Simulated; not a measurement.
# H2S (triplet): the correlation ladder at distance H1–H2 along a hydrogen transfer = 0.745 Å, 6-31G

How much of the correlation energy of H2S (triplet) does each wave-function method recover here?

The runs use an electronic-structure code, Gaussian basis; 6-31G, core rule «outside noble gas», up to 5 orbitals frozen.

To be run: UHF; CCSD(T) on ROHF; CCSD(T) on UHF; BCCD(T) on ROHF; CISD; CCSDT(Q) on ROHF; CCSDT(Q) on UHF; CISDTQ; CCSDTQ on ROHF; CCSDTQ on UHF; CASSCF and MRCISD+Q, 4 electrons in 4 orbitals; CASSCF and NEVPT2, 4 electrons in 4 orbitals; CASSCF and MRCISD+Q, 8 electrons in 6 orbitals; CASSCF and NEVPT4(SD), 8 electrons in 6 orbitals; CASSCF and NEVPT2, 8 electrons in 6 orbitals; Full CI.

14 further runs of the same task are left out: 1 for a mislabelled method, 1 that didn't finish, 12 set aside as unsound or not needed.

## 1. The system

The geometry derives from fragments relaxed apart (PBE0/def2-TZVP) and kept rigid, so it is no stationary point. A hydrogen atom is moved between rigid fragments.

3 atoms, charge 0, spin multiplicity 3.

Atoms are counted from 1 here; the program's logs count them from 0.

Bond lengths: H1–H2 0.745 Å.

In the tables R marks a restricted open-shell determinant and U an unrestricted one; 'pair' is the active space of 4 electrons in 4 orbitals; 'valence' is the active space of 8 electrons in 6 orbitals; energies count from the table's Hartree-Fock row.

## 2. UHF

The input, in.yaml:

```yaml
crystal:
  periodic: [false, false, false]
  atoms:
    - {symbol: H, position_ang: [0.000000, 0.000000, -1.156000]}
    - {symbol: H, position_ang: [0.000000, 0.000000, -0.411000]}
    - {symbol: S, position_ang: [0.000000, 0.000000, 1.567000]}
basis:
  gaussian: {orbitals: 6-31G}
magnetization: {spin_polarized: true, initial_magnetization: 2}
hamiltonian: {xc: hf}
output: {orbitals: {seedname: orbitals}}
```

Command:

```sh
dft run in.yaml --threads 1 --pin off --events-out ev --progress --plain --max-ram 2393MiB
```

Standard output:

```text
Functional definition: HF
  name "HF"
  cite "Fock, Z. Phys. 61, 126 (1930) doi:10.1007/BF01340294"
  parent pbe
  exchange = exact_x
  correlation = 0
204 factors; integrals over basis functions are off by at most 1.1e-3 eV
mean field evaluation 1: about -10845.4794 eV, gradient 5.5e0 eV
mean field evaluation 2: about -10845.4796 eV, gradient 5.5e0 eV
mean field evaluation 4: about -10845.9218 eV, gradient 4.6e-1 eV
mean field evaluation 8: about -10845.9259 eV, gradient 1.5e-5 eV
mean field evaluation 16: about -10845.7617 eV, gradient 3.9e-1 eV
mean field evaluation 32: about -10845.6040 eV, gradient 6.5e-3 eV
mean field -10845.92594430 eV, -398.5804268205 hartree, gradient 1.2e-5 eV, S^2 2.005757; 2 other end points of the search recorded, 0 dependent functions left out
reference -10845.92594430 eV, -398.5804268205 hartree; 10, 8 occupied and 7, 9 virtual orbitals, 204 factors
Total energy: -10845.92594430 eV, -398.5804268205 hartree
```

Run time: 0.09 s. Hardware: 1 thread of Arm Neoverse V2, shared host.

From the report: ⟨S²⟩ of the determinant 2.006 (pure triplet: 2.00).

## 3. CCSD(T) on ROHF

Changes to in.yaml since step 2:

```diff
@@ -8,4 +8,3 @@
   gaussian: {orbitals: 6-31G}
-magnetization: {spin_polarized: true, initial_magnetization: 2}
-hamiltonian: {xc: hf}
-output: {orbitals: {seedname: orbitals}}
+magnetization: {spin_polarized: false, initial_magnetization: 2}
+correlation: {method: ccsd_t, electrons: outside_noble_gas}
```

Launched as before.

Standard output (excerpt; [...] marks lines left out):

```text
Functional definition: HF
  name "HF"
  cite "Fock, Z. Phys. 61, 126 (1930) doi:10.1007/BF01340294"
  parent pbe
[...]
204 factors; integrals over basis functions are off by at most 1.1e-3 eV
[...]
mean field -10845.89138709 eV, -398.5791568664 hartree, gradient 2.7e-6 eV, S^2 2.000000; 9 other end points of the search recorded, 0 dependent functions left out
[...]
determinant -10845.89138709 eV, -398.5791568664 hartree, with singles and doubles -10847.28296443 eV, -398.6302963902 hartree
determinant -10845.57819920 eV, -398.5676474237 hartree, with singles and doubles -10846.90042931 eV, -398.6162384838 hartree
determinant -10845.89138709 eV, -398.5791568664 hartree, with singles and doubles -10847.28296973 eV, -398.6302965853 hartree
determinant -10845.57819920 eV, -398.5676474237 hartree, with singles and doubles -10846.90035680 eV, -398.6162358191 hartree
5 core orbitals not correlated: weight in the atoms' cores, before any rotation towards them, 1.000 or more for the frozen orbitals, at most 0.000 for the correlated occupied ones
reference -10845.89138709 eV, -398.5791568664 hartree; 5, 3 occupied and 7, 9 virtual orbitals, 204 factors
second order -1.00999696 eV of doubles, -0.01546087 eV of singles
cycle   1  -1.39158426 eV  change   -1.6e-6 eV  update   2.5e-6
perturbative correction -0.00820018 eV, -0.0003013509 hartree
Total energy: -10847.29117152 eV, -398.6305979954 hartree
```

Wall time 0.39 s (1 thread of Arm Neoverse V2, shared host).

From the report: correlation -1.3998 eV; T1 0.013; largest double amplitude 0.06.

## 4. CCSD(T) on UHF

Changes to in.yaml since step 3:

```diff
@@ -8,3 +8,3 @@
   gaussian: {orbitals: 6-31G}
-magnetization: {spin_polarized: false, initial_magnetization: 2}
+magnetization: {spin_polarized: true, initial_magnetization: 2}
 correlation: {method: ccsd_t, electrons: outside_noble_gas}
```

Launched as before.

Standard output (excerpt; [...] marks lines left out):

```text
Functional definition: HF
  name "HF"
  cite "Fock, Z. Phys. 61, 126 (1930) doi:10.1007/BF01340294"
  parent pbe
[...]
204 factors; integrals over basis functions are off by at most 1.1e-3 eV
[...]
mean field -10845.92594430 eV, -398.5804268205 hartree, gradient 2.1e-6 eV, S^2 2.005757; 9 other end points of the search recorded, 0 dependent functions left out
determinant -10845.92594430 eV, -398.5804268205 hartree, with singles and doubles -10847.28346525 eV, -398.6303147951 hartree
determinant -10845.60403045 eV, -398.5685967046 hartree, with singles and doubles -10846.90055372 eV, -398.6162430558 hartree
determinant -10845.92594430 eV, -398.5804268205 hartree, with singles and doubles -10847.28345048 eV, -398.6303142525 hartree
determinant -10845.60403045 eV, -398.5685967046 hartree, with singles and doubles -10846.90046496 eV, -398.6162397941 hartree
5 core orbitals not correlated: weight in the atoms' cores, before any rotation towards them, 1.000 or more for the frozen orbitals, at most 0.000 for the correlated occupied ones
reference -10845.92594430 eV, -398.5804268205 hartree; 5, 3 occupied and 7, 9 virtual orbitals, 204 factors
second order -1.00253272 eV of doubles, -0.00000000 eV of singles
cycle   1  -1.35750694 eV  change   -7.6e-7 eV  update   5.2e-7
perturbative correction -0.00789281 eV, -0.0002900553 hartree
Total energy: -10847.29134405 eV, -398.6306043356 hartree
```

It took 0.36 s on 1 thread of Arm Neoverse V2, shared host.

From the report: ⟨S²⟩ of the determinant 2.006 (pure triplet: 2.00); correlation -1.3654 eV; T1 0.007; largest double amplitude 0.06.

## 5. BCCD(T) on ROHF

Changes to in.yaml since step 4:

```diff
@@ -8,3 +8,3 @@
   gaussian: {orbitals: 6-31G}
-magnetization: {spin_polarized: true, initial_magnetization: 2}
-correlation: {method: ccsd_t, electrons: outside_noble_gas}
+magnetization: {spin_polarized: false, initial_magnetization: 2}
+correlation: {method: bccd_t, electrons: outside_noble_gas}
```

Launched as before.

Standard output (excerpt; [...] marks lines left out):

```text
Functional definition: HF
  name "HF"
  cite "Fock, Z. Phys. 61, 126 (1930) doi:10.1007/BF01340294"
  parent pbe
[...]
204 factors; integrals over basis functions are off by at most 1.1e-3 eV
[...]
mean field -10845.89138709 eV, -398.5791568664 hartree, gradient 2.7e-6 eV, S^2 2.000000; 9 other end points of the search recorded, 0 dependent functions left out
[...]
determinant -10845.89138709 eV, -398.5791568664 hartree, with singles and doubles -10847.28296443 eV, -398.6302963902 hartree
determinant -10845.57819920 eV, -398.5676474237 hartree, with singles and doubles -10846.90042931 eV, -398.6162384838 hartree
determinant -10845.89138709 eV, -398.5791568664 hartree, with singles and doubles -10847.28296973 eV, -398.6302965853 hartree
determinant -10845.57819920 eV, -398.5676474237 hartree, with singles and doubles -10846.90035680 eV, -398.6162358191 hartree
5 core orbitals not correlated: weight in the atoms' cores, before any rotation towards them, 1.000 or more for the frozen orbitals, at most 0.000 for the correlated occupied ones
reference -10845.89138709 eV, -398.5791568664 hartree; 5, 3 occupied and 7, 9 virtual orbitals, 204 factors
second order -1.00999696 eV of doubles, -0.01546087 eV of singles
cycle   1  -1.39148821 eV  change    9.4e-5 eV  update   2.5e-3
[...]
cycle   6  -1.39034030 eV  change    2.0e-7 eV  update   9.2e-6
perturbative correction -0.00917726 eV, -0.0003372582 hartree
Total energy: -10847.29090465 eV, -398.6305881880 hartree
```

Wall time 0.45 s (1 thread of Arm Neoverse V2, shared host).

From the report: correlation -1.3995 eV; largest double amplitude 0.06.

## 6. CISD

Changes to in.yaml since step 5:

```diff
@@ -9,2 +9,2 @@
 magnetization: {spin_polarized: false, initial_magnetization: 2}
-correlation: {method: bccd_t, electrons: outside_noble_gas}
+correlation: {active_space: {ras: {orbitals: [3, 2, 7], electrons: 8, max_holes: 2, max_particles: 2}, fixed_orbitals: true}}
```

Same command.

Standard output:

```text
Functional definition: HF
  name "HF"
  cite "Fock, Z. Phys. 61, 126 (1930) doi:10.1007/BF01340294"
  parent pbe
  exchange = exact_x
  correlation = 0
204 factors; integrals over basis functions are off by at most 1.1e-3 eV
mean field evaluation 1: about -10845.3285 eV, gradient 6.7e0 eV
mean field evaluation 2: about -10845.3281 eV, gradient 6.7e0 eV
mean field evaluation 4: about -10845.8902 eV, gradient 3.3e-1 eV
mean field evaluation 8: about -10845.8914 eV, gradient 2.2e-4 eV
mean field evaluation 16: about -10845.8914 eV, gradient 2.4e-6 eV
mean field evaluation 32: about -10845.8914 eV, gradient 3.4e-2 eV
mean field -10845.89138709 eV, -398.5791568664 hartree, gradient 2.7e-6 eV, S^2 2.000000; 9 other end points of the search recorded, 0 dependent functions left out
reference -10845.89138709 eV, -398.5791568664 hartree; 10, 8 occupied and 7, 9 virtual orbitals, 204 factors
state -10847.25772908 eV, -398.6293690084 hartree
Total energy: -10847.25772908 eV, -398.6293690084 hartree
```

Wall time 0.39 s (1 thread of Arm Neoverse V2, shared host).

From the report: 1,238 determinants.

## 7. CCSDT(Q) on ROHF

Changes to in.yaml since step 6:

```diff
@@ -9,2 +9,2 @@
 magnetization: {spin_polarized: false, initial_magnetization: 2}
-correlation: {active_space: {ras: {orbitals: [3, 2, 7], electrons: 8, max_holes: 2, max_particles: 2}, fixed_orbitals: true}}
+correlation: {method: ccsdt_q, electrons: outside_noble_gas}
```

Launched as before.

Standard output (excerpt; [...] marks lines left out):

```text
Functional definition: HF
  name "HF"
  cite "Fock, Z. Phys. 61, 126 (1930) doi:10.1007/BF01340294"
  parent pbe
[...]
323 factors; integrals over basis functions are off by at most 5.7e-8 eV
[...]
mean field -10845.89142145 eV, -398.5791581290 hartree, gradient 2.7e-6 eV, S^2 2.000000; 9 other end points of the search recorded, 0 dependent functions left out
[...]
determinant -10845.89142145 eV, -398.5791581290 hartree, with singles and doubles -10847.28297286 eV, -398.6302967002 hartree
determinant -10845.57823136 eV, -398.5676486057 hartree, with singles and doubles -10846.90045131 eV, -398.6162392923 hartree
determinant -10845.89142145 eV, -398.5791581290 hartree, with singles and doubles -10847.28297804 eV, -398.6302968905 hartree
determinant -10845.57823136 eV, -398.5676486057 hartree, with singles and doubles -10846.90037871 eV, -398.6162366246 hartree
5 core orbitals not correlated: weight in the atoms' cores, before any rotation towards them, 1.000 or more for the frozen orbitals, at most 0.000 for the correlated occupied ones
reference -10845.89142145 eV, -398.5791581290 hartree; 5, 3 occupied and 7, 9 virtual orbitals, 323 factors
second order -1.01002797 eV of doubles, -0.01546051 eV of singles
cycle   1  -1.27509578 eV  change   -2.5e-1 eV  update   3.9e-2
[...]
cycle  12  -1.40210621 eV  change   -2.8e-7 eV  update   4.0e-7
perturbative correction 0.00017399 eV, 0.0000063941 hartree
Total energy: -10847.29335366 eV, -398.6306781876 hartree
```

It took 2 s on 1 thread of Arm Neoverse V2, shared host.

From the report: correlation -1.4019 eV; T1 0.013; largest double amplitude 0.06.

## 8. CCSDT(Q) on UHF

Changes to in.yaml since step 7:

```diff
@@ -8,3 +8,3 @@
   gaussian: {orbitals: 6-31G}
-magnetization: {spin_polarized: false, initial_magnetization: 2}
+magnetization: {spin_polarized: true, initial_magnetization: 2}
 correlation: {method: ccsdt_q, electrons: outside_noble_gas}
```

Launched as before.

Standard output (excerpt; [...] marks lines left out):

```text
Functional definition: HF
  name "HF"
  cite "Fock, Z. Phys. 61, 126 (1930) doi:10.1007/BF01340294"
  parent pbe
[...]
323 factors; integrals over basis functions are off by at most 5.7e-8 eV
[...]
mean field -10845.92597689 eV, -398.5804280181 hartree, gradient 2.0e-6 eV, S^2 2.005756; 8 other end points of the search recorded, 0 dependent functions left out
determinant -10845.92597689 eV, -398.5804280181 hartree, with singles and doubles -10847.28347373 eV, -398.6303151066 hartree
determinant -10845.60406353 eV, -398.5685979202 hartree, with singles and doubles -10846.90057555 eV, -398.6162438582 hartree
determinant -10845.92597689 eV, -398.5804280181 hartree, with singles and doubles -10847.28345906 eV, -398.6303145677 hartree
determinant -10845.60406353 eV, -398.5685979202 hartree, with singles and doubles -10846.90048685 eV, -398.6162405985 hartree
5 core orbitals not correlated: weight in the atoms' cores, before any rotation towards them, 1.000 or more for the frozen orbitals, at most 0.000 for the correlated occupied ones
reference -10845.92597689 eV, -398.5804280181 hartree; 5, 3 occupied and 7, 9 virtual orbitals, 323 factors
second order -1.00256339 eV of doubles, -0.00000000 eV of singles
cycle   1  -1.24472158 eV  change   -2.4e-1 eV  update   3.8e-2
[...]
cycle  11  -1.36772420 eV  change   -3.7e-7 eV  update   9.4e-7
perturbative correction 0.00016333 eV, 0.0000060024 hartree
Total energy: -10847.29353776 eV, -398.6306849529 hartree
```

Wall time 1.8 s (1 thread of Arm Neoverse V2, shared host).

From the report: ⟨S²⟩ of the determinant 2.006 (pure triplet: 2.00); correlation -1.3676 eV; T1 0.007; largest double amplitude 0.06.

## 9. CISDTQ

Changes to in.yaml since step 8:

```diff
@@ -8,3 +8,3 @@
   gaussian: {orbitals: 6-31G}
-magnetization: {spin_polarized: true, initial_magnetization: 2}
-correlation: {method: ccsdt_q, electrons: outside_noble_gas}
+magnetization: {spin_polarized: false, initial_magnetization: 2}
+correlation: {active_space: {ras: {orbitals: [3, 2, 7], electrons: 8, max_holes: 4, max_particles: 4}, fixed_orbitals: true}}
```

The command is unchanged.

Standard output:

```text
Functional definition: HF
  name "HF"
  cite "Fock, Z. Phys. 61, 126 (1930) doi:10.1007/BF01340294"
  parent pbe
  exchange = exact_x
  correlation = 0
204 factors; integrals over basis functions are off by at most 1.1e-3 eV
mean field evaluation 1: about -10845.3285 eV, gradient 6.7e0 eV
mean field evaluation 2: about -10845.3281 eV, gradient 6.7e0 eV
mean field evaluation 4: about -10845.8902 eV, gradient 3.3e-1 eV
mean field evaluation 8: about -10845.8914 eV, gradient 2.2e-4 eV
mean field evaluation 16: about -10845.8914 eV, gradient 2.4e-6 eV
mean field evaluation 32: about -10845.8914 eV, gradient 3.4e-2 eV
mean field -10845.89138709 eV, -398.5791568664 hartree, gradient 2.7e-6 eV, S^2 2.000000; 9 other end points of the search recorded, 0 dependent functions left out
reference -10845.89138709 eV, -398.5791568664 hartree; 10, 8 occupied and 7, 9 virtual orbitals, 204 factors
state -10847.29293242 eV, -398.6306627070 hartree
Total energy: -10847.29293242 eV, -398.6306627070 hartree
```

Wall time 0.66 s (1 thread of Arm Neoverse V2, shared host).

From the report: 24,486 determinants.

## 10. CCSDTQ on ROHF

Changes to in.yaml since step 9:

```diff
@@ -9,2 +9,2 @@
 magnetization: {spin_polarized: false, initial_magnetization: 2}
-correlation: {active_space: {ras: {orbitals: [3, 2, 7], electrons: 8, max_holes: 4, max_particles: 4}, fixed_orbitals: true}}
+correlation: {method: ccsdtq, electrons: outside_noble_gas}
```

The command is unchanged.

Standard output (excerpt; [...] marks lines left out):

```text
Functional definition: HF
  name "HF"
  cite "Fock, Z. Phys. 61, 126 (1930) doi:10.1007/BF01340294"
  parent pbe
[...]
323 factors; integrals over basis functions are off by at most 5.7e-8 eV
[...]
mean field -10845.89142145 eV, -398.5791581290 hartree, gradient 2.7e-6 eV, S^2 2.000000; 9 other end points of the search recorded, 0 dependent functions left out
[...]
determinant -10845.89142145 eV, -398.5791581290 hartree, with singles and doubles -10847.28297286 eV, -398.6302967002 hartree
determinant -10845.57823136 eV, -398.5676486057 hartree, with singles and doubles -10846.90045131 eV, -398.6162392923 hartree
determinant -10845.89142145 eV, -398.5791581290 hartree, with singles and doubles -10847.28297804 eV, -398.6302968905 hartree
determinant -10845.57823136 eV, -398.5676486057 hartree, with singles and doubles -10846.90037871 eV, -398.6162366246 hartree
5 core orbitals not correlated: weight in the atoms' cores, before any rotation towards them, 1.000 or more for the frozen orbitals, at most 0.000 for the correlated occupied ones
reference -10845.89142145 eV, -398.5791581290 hartree; 5, 3 occupied and 7, 9 virtual orbitals, 323 factors
second order -1.01002797 eV of doubles, -0.01546051 eV of singles
cycle   1  -1.27509569 eV  change   -2.5e-1 eV  update   3.9e-2
[...]
cycle  12  -1.40190379 eV  change   -4.1e-7 eV  update   9.9e-7
Total energy: -10847.29332524 eV, -398.6306771431 hartree
```

It took 9 s on 1 thread of Arm Neoverse V2, shared host.

From the report: correlation -1.4019 eV; T1 0.013; largest double amplitude 0.06.

## 11. CCSDTQ on UHF

Changes to in.yaml since step 10:

```diff
@@ -8,3 +8,3 @@
   gaussian: {orbitals: 6-31G}
-magnetization: {spin_polarized: false, initial_magnetization: 2}
+magnetization: {spin_polarized: true, initial_magnetization: 2}
 correlation: {method: ccsdtq, electrons: outside_noble_gas}
```

Launched as before.

Standard output (excerpt; [...] marks lines left out):

```text
Functional definition: HF
  name "HF"
  cite "Fock, Z. Phys. 61, 126 (1930) doi:10.1007/BF01340294"
  parent pbe
[...]
323 factors; integrals over basis functions are off by at most 5.7e-8 eV
[...]
mean field -10845.92597689 eV, -398.5804280181 hartree, gradient 2.0e-6 eV, S^2 2.005756; 8 other end points of the search recorded, 0 dependent functions left out
determinant -10845.92597689 eV, -398.5804280181 hartree, with singles and doubles -10847.28347373 eV, -398.6303151066 hartree
determinant -10845.60406353 eV, -398.5685979202 hartree, with singles and doubles -10846.90057555 eV, -398.6162438582 hartree
determinant -10845.92597689 eV, -398.5804280181 hartree, with singles and doubles -10847.28345906 eV, -398.6303145677 hartree
determinant -10845.60406353 eV, -398.5685979202 hartree, with singles and doubles -10846.90048685 eV, -398.6162405985 hartree
5 core orbitals not correlated: weight in the atoms' cores, before any rotation towards them, 1.000 or more for the frozen orbitals, at most 0.000 for the correlated occupied ones
reference -10845.92597689 eV, -398.5804280181 hartree; 5, 3 occupied and 7, 9 virtual orbitals, 323 factors
second order -1.00256339 eV of doubles, -0.00000000 eV of singles
cycle   1  -1.24472158 eV  change   -2.4e-1 eV  update   3.8e-2
[...]
cycle  12  -1.36752398 eV  change   -3.6e-7 eV  update   9.4e-7
Total energy: -10847.29350088 eV, -398.6306835976 hartree
```

Wall time 9 s (1 thread of Arm Neoverse V2, shared host).

From the report: ⟨S²⟩ of the determinant 2.006 (pure triplet: 2.00); correlation -1.3675 eV; T1 0.007; largest double amplitude 0.06.

## 12. CASSCF and MRCISD+Q, 4 electrons in 4 orbitals

Changes to in.yaml since step 11:

```diff
@@ -8,3 +8,3 @@
   gaussian: {orbitals: 6-31G}
-magnetization: {spin_polarized: true, initial_magnetization: 2}
-correlation: {method: ccsdtq, electrons: outside_noble_gas}
+magnetization: {spin_polarized: false, initial_magnetization: 2}
+correlation: {method: fic_mrcisd_q, electrons: outside_noble_gas, active_space: {window: {electrons: 4, orbitals: 4}}}
```

Same command.

Standard output (excerpt; [...] marks lines left out):

```text
Functional definition: HF
  name "HF"
  cite "Fock, Z. Phys. 61, 126 (1930) doi:10.1007/BF01340294"
  parent pbe
[...]
204 factors; integrals over basis functions are off by at most 1.1e-3 eV
[...]
mean field -10845.89138709 eV, -398.5791568664 hartree, gradient 2.7e-6 eV, S^2 2.000000; 9 other end points of the search recorded, 0 dependent functions left out
reference -10845.89138709 eV, -398.5791568664 hartree; 10, 8 occupied and 7, 9 virtual orbitals, 204 factors
state -10846.41728195 eV, -398.5984831460 hartree
contracted CI cycle   1: correlation 0.00000000 eV, 0.0000000000 hartree, residual 6.32e0 eV
contracted CI cycle   2: correlation -0.82210602 eV, -0.0302118389 hartree, residual 1.11e0 eV
contracted CI cycle   3: correlation -0.84924172 eV, -0.0312090575 hartree, residual 2.44e-1 eV
contracted CI cycle   4: correlation -0.85039753 eV, -0.0312515328 hartree, residual 6.79e-2 eV
contracted CI cycle   5: correlation -0.85049384 eV, -0.0312550723 hartree, residual 2.30e-2 eV
contracted CI cycle   6: correlation -0.85050349 eV, -0.0312554267 hartree, residual 8.60e-3 eV
contracted CI cycle   7: correlation -0.85050516 eV, -0.0312554880 hartree, residual 3.62e-3 eV
contracted CI cycle   8: correlation -0.85050539 eV, -0.0312554967 hartree, residual 1.51e-3 eV
contracted CI cycle   9: correlation -0.85050545 eV, -0.0312554987 hartree, residual 5.98e-4 eV
state -10846.41728195 eV, -398.5984831460 hartree; corrected -10847.28452739 eV, -398.6303538280 hartree
Total energy: -10847.28452739 eV, -398.6303538280 hartree
```

Wall time 0.51 s (1 thread of Arm Neoverse V2, shared host).

From the report: 18 determinants; active occupations 1.98, 1.00, 1.00, 0.02.

[end of part 1 of 2]
